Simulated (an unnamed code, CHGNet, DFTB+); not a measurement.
Equilibrium volume per atom of rhombohedral A7 As: levels of theory against measurement

Reference value: 21.23 Å³/atom (measured, copied from a table, unchecked, extrapolated to 0 K and zero-point effects removed; as tabulated in Lejaeghere et al. (2013), arXiv:1204.2733).

| level (code) | value (Å³/atom) | error (%) |
|---|---|---|
| GFN1-xTB as cut by DFTB+ | 19.36 | -8.8 |
| CHGNet-r²SCAN | 39.14 | +84 |
| LDA (unnamed code) | 20.38 | -4.0 |
| PBE (unnamed code) | 22.79 | +7.3 |
| revPBE (unnamed code) | 46.53 | +119 |
| PBE-D4 (unnamed code) | 20.91 | -1.5 |
| rVV10 (unnamed code) | 23.88 | +12.5 |
| r²SCAN (unnamed code) | 28.45 | +34 |
| r²SCAN-D4 (unnamed code) | 22.12 | +4.2 |
| r²SCAN+rVV10 (unnamed code) | 21.97 | +3.5 |
| HSE06 (unnamed code) | 31.53 | +49 |

Leaving aside CHGNet-r²SCAN (doubt noted below): Once the reference is moved by up to 2.0 % (a margin picked here for doubts on the reference and the settings) and values within 0.3 % count as equal, the nearest can be PBE-D4 (-1.5 %) or r²SCAN+rVV10 (+3.5 %). Of all the levels compared, revPBE (+119 %) misses by most.

GFN1-xTB as cut by DFTB+: the method was fitted mainly to molecules. GFN1-xTB as cut by DFTB+: codes differ in how they cut the long-range tail of xTB's charge interaction in a crystal, so the value belongs to this code. CHGNet-r²SCAN: the cell has another shape than the first-principles one, perhaps another minimum in the same group. CHGNet-r²SCAN: the cell moved over 20 % in volume from its start. LDA: LDA has no dispersion term either, though it tends to give short spacings of layers, chains or molecules. PBE, revPBE, r²SCAN: for a layered or molecular solid the relaxed cell lies over 5 % above the published volume, where the minimum can be shallow. PBE, revPBE, r²SCAN, HSE06: the cell comes from a level without a dispersion term, which matters for the spacing of layers, chains or molecules. rVV10: the cell is over a tenth larger than the published one: the level's own overestimate first of all, though another phase or state, or a fault of the published cell, is possible. r²SCAN, HSE06: the relaxed cells, with their layers far apart, have gaps (0.63 and 1.86 eV on the k mesh), while real arsenic is a semimetal, so these volumes belong to another electronic state. HSE06: exact exchange on metals is sensitive to the k mesh and can open a false gap. Cutoffs and k meshes differ between the levels. The unnamed code's density-functional and Hartree–Fock values are scalar-relativistic unless marked +SOC, with PAW data made under PBE.

Machine-learned potentials (CHGNet-r²SCAN) are trained on DFT data: a solid inside that data is no test of them.

Differences are worked out from the printed values.

The unnamed code is an electronic-structure program.
